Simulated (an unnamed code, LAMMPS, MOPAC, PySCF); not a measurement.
## Ladder of methods for the bulk modulus B0 of cubic BN

Reference value: 410 GPa (measured, 0 K value with the zero-point phonon effect removed, our sources range from 388 to 410; as tabulated in Mejia-Rodriguez and Trickey (2018), arXiv:1807.09216).

What do ExTeP BN.extep, MNDO semi-empirical Hartree-Fock (MOPAC), LDA, PBE, PBEsol, rVV10, r²SCAN, HSE06, r²SCAN0, Hartree–Fock, MP2, CCSD(T) give, and how far is each from the reference?


```csv
level (code),value (GPa),cell (Å³/atom),error (%)
ExTeP BN.extep (LAMMPS),402,5.63,-2.0
MNDO semi-empirical Hartree-Fock (MOPAC),715,6.28,+74
LDA (unnamed code),403,5.74,-1.7
PBE (unnamed code),372,5.95,-9.3
PBEsol (unnamed code),386,5.86,-5.9
rVV10 (unnamed code),363,6.02,-11.5
r²SCAN (unnamed code),392,5.88,-4.4
HSE06 (unnamed code),404,5.81,-1.5
r²SCAN0 (unnamed code),414,5.78,+1.0
Hartree–Fock (unnamed code),431,5.83,+5.1
MP2 (PySCF),399 ± 10,5.81,-2.7
CCSD(T) (PySCF),392 ± 10,5.85,-4.4
```

Once the reference is moved by up to 5.3 % (a margin picked here for doubts on the reference and the settings) and values within 1.7 % count as equal, the nearest can be r²SCAN0 (+1.0 %), HSE06 (-1.5 %), LDA (-1.7 %), ExTeP BN.extep (-2.0 %), MP2 (-2.7 %), r²SCAN (-4.4 %), CCSD(T) (-4.4 %), Hartree–Fock (+5.1 %) or PBEsol (-5.9 %). Farthest off among them: MNDO semi-empirical Hartree-Fock (MOPAC) (+74 %).

A ± on a computed value is a rough bar: the spread of its extrapolation, a floor set from checks against published values, or a statistical error. MNDO semi-empirical Hartree-Fock (MOPAC): the method was fitted mainly to molecules. MNDO semi-empirical Hartree-Fock (MOPAC): the run uses a supercell at the zone centre in place of a k mesh. Each level is taken at its own relaxed cell. Cutoffs and k meshes differ between the levels. The unnamed code's density-functional and Hartree–Fock values are scalar-relativistic unless marked +SOC, with PAW data made under PBE.

Empirical potentials (ExTeP BN.extep) are fitted to chosen data: where that held the value shown, agreement is built in, and what lay outside the fit can be far off.

Differences are worked out from the printed values.

The unnamed code is a first-principles code.
